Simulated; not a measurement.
# AlNH4 (triplet): correlated methods under varied settings

What do other methods and options give for AlNH4 (triplet) at this geometry, and how long do they take?

Method: the settings change from run to run; program: unnamed code, Gaussian basis.

25 further runs of the same task are left out: 7 for a known fault of the program, 6 that didn't finish, 12 set aside as unsound or not needed. Runs told in other sessions of the task aren't counted.

## (1) The system

The geometry is a PBE0/def2-TZVP stationary point (not a proven minimum).

6 atoms, charge 0, spin multiplicity 3.

Atoms are counted from 1 here; the program's logs count them from 0.

Bond lengths: Al1–N2 1.903 Å, Al1–H3 1.762 Å, Al1–H4 1.762 Å, N2–H5 1.017 Å, N2–H6 1.017 Å. Angles: N2–Al1–H3 79.3°, N2–Al1–H4 79.3°, H3–Al1–H4 158.6°, Al1–N2–H5 125.6°, Al1–N2–H6 125.6°, H5–N2–H6 108.8°.

## (2) NEVPT4(SD)(4,6)/6-31G

The input, in.yaml:

```yaml
crystal:
  periodic: [false, false, false]
  atoms:
    - {symbol: Al, position_ang: [0.000000, 0.000000, 0.718558]}
    - {symbol: N, position_ang: [0.000000, 0.000000, -1.184814]}
    - {symbol: H, position_ang: [0.000000, -1.731178, 0.391627]}
    - {symbol: H, position_ang: [0.000000, 1.731178, 0.391627]}
    - {symbol: H, position_ang: [-0.826335, 0.000000, -1.776862]}
    - {symbol: H, position_ang: [0.826335, 0.000000, -1.776862]}
basis:
  gaussian: {orbitals: 6-31G}
magnetization: {spin_polarized: false, initial_magnetization: 2}
correlation: {method: fic_nevpt4_sd, electrons: valence, active_space: {window: {electrons: 4, orbitals: 6}}}
```

Launch:

```bash
> dft run in.yaml --threads 1 --pin off --events-out ev --progress --plain --max-ram 2393MiB
```

Log:

```text
Functional definition: HF
  name "HF"
  cite "Fock, Z. Phys. 61, 126 (1930) doi:10.1007/BF01340294"
  parent pbe
  exchange = exact_x
  correlation = 0
398 factors; integrals over basis functions are off by at most 2.3e-4 eV
mean field evaluation 1: about -8120.3122 eV, gradient 2.3e1 eV
mean field evaluation 2: about -8120.3146 eV, gradient 2.3e1 eV
mean field evaluation 4: about -8122.0490 eV, gradient 2.3e0 eV
mean field evaluation 8: about -8122.3707 eV, gradient 1.9e-1 eV
mean field evaluation 16: about -8119.6312 eV, gradient 1.6e-1 eV
mean field evaluation 32: about -8121.5949 eV, gradient 4.3e0 eV
mean field evaluation 64: about -8122.3688 eV, gradient 2.6e-1 eV
mean field evaluation 96: about -8121.9089 eV, gradient 2.0e-3 eV
mean field evaluation 128: about -8118.6901 eV, gradient 6.7e-2 eV
mean field -8122.37104838 eV, -298.4916304871 hartree, gradient 1.9e-6 eV, S^2 2.000000; 13 other end points of the search recorded, 0 dependent functions left out
reference -8122.37104838 eV, -298.4916304871 hartree; 13, 11 occupied and 17, 19 virtual orbitals, 398 factors
state -8123.14790331 eV, -298.5201793792 hartree
state -8123.14790331 eV, -298.5201793792 hartree; corrected -8126.71393697 eV, -298.6512286992 hartree
state -8122.95206747 eV, -298.5129825450 hartree
state -8122.95206747 eV, -298.5129825450 hartree; corrected -8126.77930100 eV, -298.6536307829 hartree
state -8122.95206747 eV, -298.5129825450 hartree; corrected -8126.77930100 eV, -298.6536307829 hartree
the orbitals are reached from a further start. From the first start the search ends at -8123.14790129 eV, -298.5201793050 hartree
WARN: the results are in doubt because another end's mean lies 0.196 eV lower, and its corrected mean 0.065 eV higher
Total energy: -8126.77930100 eV, -298.6536307829 hartree
In doubt: another end's mean lies 0.196 eV lower, and its corrected mean 0.065 eV higher
```

It took 4.8 s on 1 thread of Arm Neoverse V1, shared host.

From the report: 125 determinants; active occupations 1.96, 1.00, 0.99, 0.02, 0.02, 0.00. Mind the lines of doubt at the end of the log.

## (3) BCCD/STO-3G

Changes to in.yaml since step 2:

```diff
@@ -10,4 +10,5 @@
 basis:
-  gaussian: {orbitals: 6-31G}
+  gaussian: {orbitals: STO-3G}
 magnetization: {spin_polarized: false, initial_magnetization: 2}
-correlation: {method: fic_nevpt4_sd, electrons: valence, active_space: {window: {electrons: 4, orbitals: 6}}}
+hamiltonian: {xc: {name: PBE}}
+correlation: {method: bccd, electrons: outside_noble_gas}
```

Launched as before.

Log (excerpt; [...] marks lines left out):

```text
Functional definition: PBE
  name "PBE"
  cite "Perdew, Burke & Ernzerhof, Phys. Rev. Lett. 77, 3865 (1996) doi:10.1103/PhysRevLett.77.3865"
  parent pbe
[...]
218 factors; integrals over basis functions are off by at most 2.5e-5 eV
[...]
mean field -8040.29588389 eV, -295.4754238248 hartree, gradient 3.4e-6 eV, S^2 2.000000; 3 other end points of the search recorded, 0 dependent functions left out
6 core orbitals not correlated: weight in the atoms' cores, before any rotation towards them, 0.999 or more for the frozen orbitals, at most 0.000 for the correlated occupied ones
reference -8022.22800214 eV, -294.8114414172 hartree; 7, 5 occupied and 5, 7 virtual orbitals, 218 factors
second order -2.29622524 eV of doubles, -0.35327477 eV of singles
cycle   1  -3.06888615 eV  change   -7.4e-1 eV  update   7.9e-2
[...]
cycle  13  -3.50607446 eV  change   -3.0e-7 eV  update   1.6e-6
WARN: these amplitudes may be one of several solutions (largest doubles amplitude 0.09, level shift 3.50 eV)
Total energy: -8025.73407660 eV, -294.9402872770 hartree
```

Run time: 2.4 s. Hardware: 1 thread of Arm Neoverse V1, shared host.

From the report: correlation -3.5061 eV; largest double amplitude 0.09. The report flags that the cluster equations may have other roots.

## (4) BCCD(T) on ROHF/6-31G*

Changes to in.yaml since step 3:

```diff
@@ -10,5 +10,5 @@
 basis:
-  gaussian: {orbitals: STO-3G}
+  gaussian: {orbitals: "6-31G*"}
 magnetization: {spin_polarized: false, initial_magnetization: 2}
-hamiltonian: {xc: {name: PBE}}
-correlation: {method: bccd, electrons: outside_noble_gas}
+correlation: {method: bccd_t, electrons: outside_noble_gas}
+scf: {lower_state_search: off}
```

Same command.

Log (excerpt; [...] marks lines left out):

```text
Functional definition: HF
  name "HF"
  cite "Fock, Z. Phys. 61, 126 (1930) doi:10.1007/BF01340294"
  parent pbe
[...]
430 factors; integrals over basis functions are off by at most 9.6e-4 eV
[...]
mean field -8123.31844280 eV, -298.5264465898 hartree, gradient 1.6e-6 eV, S^2 2.000000; 0 other end points of the search recorded, 0 dependent functions left out
6 core orbitals not correlated: weight in the atoms' cores, before any rotation towards them, 1.000 or more for the frozen orbitals, at most 0.000 for the correlated occupied ones
reference -8123.31844280 eV, -298.5264465898 hartree; 7, 5 occupied and 29, 31 virtual orbitals, 430 factors
second order -5.18603132 eV of doubles, -0.13817639 eV of singles
cycle   1  -5.98995590 eV  change   -6.6e-1 eV  update   9.6e-2
[...]
cycle  13  -6.46067478 eV  change   -6.7e-7 eV  update   5.7e-6
perturbative correction -0.17918418 eV, -0.0065848972 hartree
Total energy: -8129.95830176 eV, -298.7704569061 hartree
Checks for a lower state left out: stability, starts, cluster_reference, orbital_swaps, neighbouring_geometries, increment
```

It took 1.4 s on 1 thread of Arm Neoverse V1, shared host.

From the report: correlation -6.6399 eV; largest double amplitude 0.07.

## (5) BCCD(T) on ROHF/cc-pVDZ

Changes to in.yaml since step 4:

```diff
@@ -10,3 +10,3 @@
 basis:
-  gaussian: {orbitals: "6-31G*"}
+  gaussian: {orbitals: cc-pVDZ}
 magnetization: {spin_polarized: false, initial_magnetization: 2}
@@ -14 +14,2 @@
 scf: {lower_state_search: off}
+output: {forces: true}
```

Launched as before.

Log (excerpt; [...] marks lines left out):

```text
Functional definition: HF
  name "HF"
  cite "Fock, Z. Phys. 61, 126 (1930) doi:10.1007/BF01340294"
  parent pbe
[...]
490 factors; integrals over basis functions are off by at most 1.1e-3 eV
[...]
mean field -8123.96256420 eV, -298.5501176146 hartree, gradient 8.0e-6 eV, S^2 2.000000; 0 other end points of the search recorded, 0 dependent functions left out
6 core orbitals not correlated: weight in the atoms' cores, before any rotation towards them, 1.000 or more for the frozen orbitals, at most 0.000 for the correlated occupied ones
reference -8123.96256420 eV, -298.5501176146 hartree; 7, 5 occupied and 39, 41 virtual orbitals, 490 factors
second order -5.89341417 eV of doubles, -0.13970307 eV of singles
cycle   1  -6.78087055 eV  change   -7.4e-1 eV  update   9.1e-2
[...]
cycle  18  -7.20199823 eV  change   -6.2e-8 eV  update   1.7e-7
perturbative correction -0.20500865 eV, -0.0075339290 hartree
[...]
Total energy: -8131.36957108 eV, -298.8223200970 hartree
Atom 0 at     0.000000     0.000000     0.718558 Å, force    -0.000000     0.000000     1.105378 eV/Å
Atom 1 at     0.000000     0.000000    -1.184814 Å, force    -0.000000     0.000000    -0.212674 eV/Å
Atom 2 at     0.000000    -1.731178     0.391627 Å, force     0.000000    -0.027457    -0.027702 eV/Å
Atom 3 at     0.000000     1.731178     0.391627 Å, force    -0.000000     0.027457    -0.027702 eV/Å
Atom 4 at    -0.826335     0.000000    -1.776862 Å, force    -0.464711     0.000000    -0.418650 eV/Å
Atom 5 at     0.826335     0.000000    -1.776862 Å, force     0.464711     0.000000    -0.418650 eV/Å
Dipole moment:     0.000000    -0.000000    -0.818152 e Å
Checks for a lower state left out: starts, cluster_reference, orbital_swaps, neighbouring_geometries, increment
```

It took 9.5 s on 1 thread of Arm Neoverse V1, shared host; peak memory 0.25 GiB.

From the report: correlation -7.4070 eV; largest double amplitude 0.07.

## (6) MRCISD+Q(relaxed)(4,6)/6-31G

Changes to in.yaml since step 5:

```diff
@@ -10,6 +10,4 @@
 basis:
-  gaussian: {orbitals: cc-pVDZ}
+  gaussian: {orbitals: 6-31G, fitting: {mean_field: def2-universal-jkfit}}
 magnetization: {spin_polarized: false, initial_magnetization: 2}
-correlation: {method: bccd_t, electrons: outside_noble_gas}
-scf: {lower_state_search: off}
-output: {forces: true}
+correlation: {method: fic_mrcisd_q_relaxed, electrons: outside_noble_gas, active_space: {window: {electrons: 4, orbitals: 6}, states: [{multiplicity: 3, weights: [1, 0.5]}, {multiplicity: 5, weights: [1]}]}}
```

Launched as before.

Log (excerpt; [...] marks lines left out):

```text
Functional definition: HF
  name "HF"
  cite "Fock, Z. Phys. 61, 126 (1930) doi:10.1007/BF01340294"
  parent pbe
[...]
277 factors; integrals over basis functions are off by at most 1.1e-1 eV
[...]
mean field -8122.37102857 eV, -298.4916297590 hartree, gradient 2.9e-6 eV, S^2 2.000000; 13 other end points of the search recorded, 0 dependent functions left out
reference -8122.37102857 eV, -298.4916297590 hartree; 13, 11 occupied and 17, 19 virtual orbitals, 277 factors
state -8122.87579746 eV, -298.5101796736 hartree
state -8122.55325379 eV, -298.4983264123 hartree
contracted CI cycle   1: correlation 0.00000000 eV, 0.0000000000 hartree, residual 1.59e1 eV
contracted CI cycle   2: correlation -3.48211869 eV, -0.1279655014 hartree, residual 3.14e0 eV
contracted CI cycle   3: correlation -3.69809997 eV, -0.1359026674 hartree, residual 1.34e0 eV
[...]
contracted CI cycle   6: correlation -3.78625417 eV, -0.1391422742 hartree, residual 2.73e-1 eV
contracted CI cycle   7: correlation -3.78819555 eV, -0.1392136186 hartree, residual 1.04e-1 eV
contracted CI cycle   8: correlation -3.78854153 eV, -0.1392263334 hartree, residual 5.03e-2 eV
contracted CI cycle   9: correlation -3.78861731 eV, -0.1392291182 hartree, residual 2.33e-2 eV
contracted CI cycle  10: correlation -3.78863138 eV, -0.1392296350 hartree, residual 1.09e-2 eV
contracted CI cycle  11: correlation -3.78863444 eV, -0.1392297476 hartree, residual 4.27e-3 eV
contracted CI cycle  12: correlation -3.78863490 eV, -0.1392297647 hartree, residual 1.83e-3 eV
contracted CI cycle  13: correlation -3.78863498 eV, -0.1392297675 hartree, residual 6.51e-4 eV
contracted CI cycle  14: correlation -3.78863499 eV, -0.1392297678 hartree, residual 2.29e-4 eV
state -8118.90490016 eV, -298.3642518893 hartree; corrected -8123.22199500 eV, -298.5229021985 hartree
Total energy: -8125.40134544 eV, -298.6029918499 hartree
```

Wall time 4.1 s (1 thread of Arm Neoverse V1, shared host).

From the report: 125 determinants; active occupations (of the averaged states) 1.56, 1.00, 0.80, 0.61, 0.03, 0.00.

## (7) CCSD/6-31G

The input, in.yaml:

```yaml
crystal:
  periodic: [false, false, false]
  atoms:
    - {symbol: Al, position_ang: [0.000000, 0.000000, 0.718558]}
    - {symbol: N, position_ang: [0.000000, 0.000000, -1.184814]}
    - {symbol: H, position_ang: [0.000000, -1.731178, 0.391627]}
    - {symbol: H, position_ang: [0.000000, 1.731178, 0.391627]}
    - {symbol: H, position_ang: [-0.826335, 0.000000, -1.776862]}
    - {symbol: H, position_ang: [0.826335, 0.000000, -1.776862]}
basis:
  gaussian: {orbitals: 6-31G}
magnetization: {spin_polarized: true, initial_magnetization: 2}
hamiltonian: {xc: {name: B3LYP}}
correlation: {method: ccsd, electrons: valence}
```

Launched as before.

Log (excerpt; [...] marks lines left out):

```text
Functional definition: B3LYP
  name "B3LYP"
  cite "Stephens, Devlin, Chabalowski & Frisch, J. Phys. Chem. 98, 11623 (1994) doi:10.1021/j100096a001"
  cite "Becke, Phys. Rev. A 38, 3098 (1988) doi:10.1103/PhysRevA.38.3098"
  cite "Lee, Yang & Parr, Phys. Rev. B 37, 785 (1988) doi:10.1103/PhysRevB.37.785"
  cite "Vosko, Wilk & Nusair, Can. J. Phys. 58, 1200 (1980) doi:10.1139/p80-159"
[...]
398 factors; integrals over basis functions are off by at most 2.3e-4 eV
[...]
mean field -8147.49874385 eV, -299.4150562635 hartree, gradient 4.2e-6 eV, S^2 2.010898; 3 other end points of the search recorded, 0 dependent functions left out
6 core orbitals not correlated: weight in the atoms' cores, before any rotation towards them, 1.000 or more for the frozen orbitals, at most 0.000 for the correlated occupied ones
reference -8122.03232018 eV, -298.4791824555 hartree; 7, 5 occupied and 17, 19 virtual orbitals, 398 factors
second order -4.07975542 eV of doubles, -0.26070454 eV of singles
cycle   1  -4.53392335 eV  change   -2.0e-1 eV  update   7.3e-2
[...]
cycle  11  -4.84188100 eV  change    2.6e-6 eV  update   1.2e-5
Total energy: -8126.87420118 eV, -298.6571183002 hartree
```

It took 2.6 s on 1 thread of Arm Neoverse V1, shared host.

From the report: ⟨S²⟩ of the determinant 2.011 (pure triplet: 2.00); correlation -4.8419 eV; T1 0.018; largest double amplitude 0.08. The orbitals are Kohn-Sham ones, so correlation energy and T1 don't compare with those on Hartree-Fock orbitals.

## (8) NEVPT2(6,5)/6-31G*

Changes to in.yaml since step 7:

```diff
@@ -10,5 +10,6 @@
 basis:
-  gaussian: {orbitals: 6-31G}
-magnetization: {spin_polarized: true, initial_magnetization: 2}
-hamiltonian: {xc: {name: B3LYP}}
-correlation: {method: ccsd, electrons: valence}
+  gaussian: {orbitals: "6-31G*"}
+magnetization: {spin_polarized: false, initial_magnetization: 2}
+hamiltonian: {pseudopotentials: {relativity: scalar}}
+correlation: {method: sc_nevpt2, electrons: outside_noble_gas, active_space: {window: {electrons: 6, orbitals: 5}}}
+output: {forces: true}
```

Launched as before.

Log (excerpt; [...] marks lines left out):

```text
Functional definition: HF
  name "HF"
  cite "Fock, Z. Phys. 61, 126 (1930) doi:10.1007/BF01340294"
  parent pbe
[...]
430 factors; integrals over basis functions are off by at most 9.6e-4 eV
[...]
mean field -8134.83645163 eV, -298.9497256073 hartree, gradient 2.4e-6 eV, S^2 2.000000; 14 other end points of the search recorded, 0 dependent functions left out
reference -8134.83645163 eV, -298.9497256073 hartree; 13, 11 occupied and 29, 31 virtual orbitals, 430 factors
state -8135.39423753 eV, -298.9702238611 hartree
state -8135.39423753 eV, -298.9702238611 hartree; corrected -8140.18402453 eV, -299.1462452865 hartree
state -8135.38807440 eV, -298.9699973701 hartree
state -8135.38807440 eV, -298.9699973701 hartree; corrected -8140.14184078 eV, -299.1446950624 hartree
state -8135.39423753 eV, -298.9702238611 hartree; corrected -8140.18402453 eV, -299.1462452865 hartree
state -8135.00207613 eV, -298.9558121952 hartree
[...]
the orbitals are reached from a further start. From the first start the search ends at -8135.38806667 eV, -298.9699970860 hartree
[...]
WARN: the results are in doubt because another end's mean lies 0.392 eV lower, and its corrected mean 0.035 eV higher
Total energy: -8140.21873510 eV, -299.1475208765 hartree
Relativity: scalar
Atom 0 at     0.000000     0.000000     0.718558 Å, force     0.000000    -0.000000     0.805287 eV/Å
Atom 1 at     0.000000     0.000000    -1.184814 Å, force    -0.000000    -0.000000    -0.142790 eV/Å
Atom 2 at     0.000000    -1.731178     0.391627 Å, force     0.000000     0.162912    -0.166620 eV/Å
Atom 3 at     0.000000     1.731178     0.391627 Å, force     0.000000    -0.162912    -0.166620 eV/Å
Atom 4 at    -0.826335     0.000000    -1.776862 Å, force    -0.256842    -0.000000    -0.164629 eV/Å
Atom 5 at     0.826335     0.000000    -1.776862 Å, force     0.256842     0.000000    -0.164629 eV/Å
Dipole moment:    -0.000000    -0.000000    -0.908922 e Å
In doubt: another end's mean lies 0.392 eV lower, and its corrected mean 0.035 eV higher
```

Wall time 4.7 s (1 thread of Arm Neoverse V1, shared host).

From the report: 24 determinants; active occupations 2.00, 1.98, 1.00, 0.99, 0.02. Mind the lines of doubt at the end of the log.

## (9) HF (UHF)/6-31G

Changes to in.yaml since step 8:

```diff
@@ -10,6 +10,5 @@
 basis:
-  gaussian: {orbitals: "6-31G*"}
-magnetization: {spin_polarized: false, initial_magnetization: 2}
-hamiltonian: {pseudopotentials: {relativity: scalar}}
-correlation: {method: sc_nevpt2, electrons: outside_noble_gas, active_space: {window: {electrons: 6, orbitals: 5}}}
-output: {forces: true}
+  gaussian: {orbitals: 6-31G}
+magnetization: {spin_polarized: true, initial_magnetization: 2}
+hamiltonian: {xc: hf}
+output: {orbitals: {seedname: orbitals}}
```

Same command.

Log:

```text
Functional definition: HF
  name "HF"
  cite "Fock, Z. Phys. 61, 126 (1930) doi:10.1007/BF01340294"
  parent pbe
  exchange = exact_x
  correlation = 0
398 factors; integrals over basis functions are off by at most 2.3e-4 eV
mean field evaluation 1: about -8120.7596 eV, gradient 1.6e1 eV
mean field evaluation 2: about -8120.7623 eV, gradient 1.6e1 eV
mean field evaluation 4: about -8122.3961 eV, gradient 2.1e0 eV
mean field evaluation 8: about -8122.5845 eV, gradient 2.7e-1 eV
mean field evaluation 16: about -8122.3883 eV, gradient 7.9e-1 eV
mean field evaluation 32: about -8122.0983 eV, gradient 2.2e-1 eV
mean field evaluation 64: about -8122.0959 eV, gradient 4.2e-2 eV
mean field evaluation 96: about -8116.6057 eV, gradient 8.6e0 eV
mean field -8122.58882104 eV, -298.4996334849 hartree, gradient 1.3e-5 eV, S^2 2.036865; 4 other end points of the search recorded, 0 dependent functions left out
reference -8122.58882104 eV, -298.4996334849 hartree; 13, 11 occupied and 17, 19 virtual orbitals, 398 factors
Total energy: -8122.58882104 eV, -298.4996334849 hartree
```

Wall time 0.54 s (1 thread of Arm Neoverse V1, shared host).

From the report: ⟨S²⟩ of the determinant 2.037 (pure triplet: 2.00).

## (10) CCSD/cc-pVDZ

Changes to in.yaml since step 9:

```diff
@@ -10,5 +10,6 @@
 basis:
-  gaussian: {orbitals: 6-31G}
+  gaussian: {orbitals: cc-pVDZ}
 magnetization: {spin_polarized: true, initial_magnetization: 2}
-hamiltonian: {xc: hf}
-output: {orbitals: {seedname: orbitals}}
+hamiltonian: {xc: {name: PBE}}
+correlation: {method: ccsd, electrons: all}
+scf: {lower_state_search: off}
```

The command is unchanged.

Log (excerpt; [...] marks lines left out):

```text
Functional definition: PBE
  name "PBE"
  cite "Perdew, Burke & Ernzerhof, Phys. Rev. Lett. 77, 3865 (1996) doi:10.1103/PhysRevLett.77.3865"
  parent pbe
[...]
490 factors; integrals over basis functions are off by at most 1.1e-3 eV
[...]
mean field -8142.35743839 eV, -299.2261167728 hartree, gradient 1.8e-6 eV, S^2 2.007247; 0 other end points of the search recorded, 0 dependent functions left out
reference -8123.32623058 eV, -298.5267327857 hartree; 13, 11 occupied and 39, 41 virtual orbitals, 490 factors
second order -7.00597152 eV of doubles, -0.47623275 eV of singles
cycle   1  -7.69029139 eV  change   -2.1e-1 eV  update   7.4e-2
[...]
cycle  11  -8.03354939 eV  change   -9.8e-7 eV  update   1.2e-5
Total energy: -8131.35977998 eV, -298.8219602806 hartree
Checks for a lower state left out: stability, starts, cluster_reference, orbital_swaps, neighbouring_geometries, increment
```

Run time: 3.4 s. Hardware: 1 thread of Arm Neoverse V1, shared host.

From the report: ⟨S²⟩ of the determinant 2.007 (pure triplet: 2.00); correlation -8.0335 eV; T1 0.022; largest double amplitude 0.07. The orbitals are Kohn-Sham ones, so correlation energy and T1 don't compare with those on Hartree-Fock orbitals.

## (11) The runs in one table

Where basis and cores are those of an earlier UCCSDT(Q)/cc-pVDZ run (-8131.4164 eV), and the records show the same count of frozen orbitals and kind of state, the miss against it is given; a blank cell means that this couldn't be shown. † marks a result that the program doubts.

| level | correlated | functions | energy (eV) | from UCCSDT(Q) (meV) | time |
| --- | --- | --- | --- | --- | --- |
| NEVPT4(SD)(4,6)/6-31G † | valence | 30 | -8126.7793 |  | 4.8 s |
| BCCD/STO-3G (on PBE orbitals) † | outside noble gas | 18 | -8025.7341 |  | 2.4 s |
| BCCD(T) on ROHF/6-31G* | outside noble gas | 42 | -8129.9583 |  | 1.4 s |
| BCCD(T) on ROHF/cc-pVDZ | outside noble gas | 52 | -8131.3696 | 46.8 | 9.5 s |
| MRCISD+Q(relaxed)(4,6)/6-31G (mean of several states) | outside noble gas | 30 | -8125.4013 |  | 4.1 s |
| CCSD/6-31G (on B3LYP orbitals) | valence | 30 | -8126.8742 |  | 2.6 s |
| NEVPT2(6,5)/6-31G* (relativity set) † | outside noble gas | 42 | -8140.2187 |  | 4.7 s |
| HF (UHF)/6-31G |  | 30 | -8122.5888 |  | 0.54 s |
| CCSD/cc-pVDZ (on PBE orbitals) | all | 52 | -8131.3598 |  | 3.4 s |

## (12) Summary of results

| quantity | value |
| --- | --- |
| runs | 9 |
| quickest | HF (UHF)/6-31G, 0.54 s |
| slowest | BCCD(T) on ROHF/cc-pVDZ, 9.5 s |

In words: Total energies in different bases, with other cores or another treatment of relativity can't be set against each other. BCCD(T) on ROHF/cc-pVDZ took 18 times as long as HF (UHF)/6-31G; the jobs differ in more than the method.
